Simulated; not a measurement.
With PBE (plane waves, PAW), TiOs in the CsCl type structure (Pm-3m) relaxes to a = 3.094 Å. Against the elements it lies at -68 kJ/mol-atom, with no fitted shifts.

Electronic character: metallic (no gap).

An equation-of-state fit gives a bulk modulus of 246 GPa.

Measured, for comparison: ΔH_f (eV/atom) -0.71 [room temperature; 298 K; as given in Amanda Wang, Ryan Kingsbury, Matthew McDermott et al., Scientific Reports (2021), doi:10.1038/s41598-021-94550-5] against -0.70. The calculation is for a static lattice.

The workflow started from an entry of the Crystallography Open Database (COD). Whether it is the stable phase at ambient conditions was not checked. The cell was relaxed with PBE under the symmetry of its start; whether a distortion lowers the energy is not shown. The run is not spin-polarised. The references are the lowest solids computed at this level, not always the standard phases. Spin–orbit coupling is left out wherever it is not named.

Potentials: the later of the program's two PAW sets.
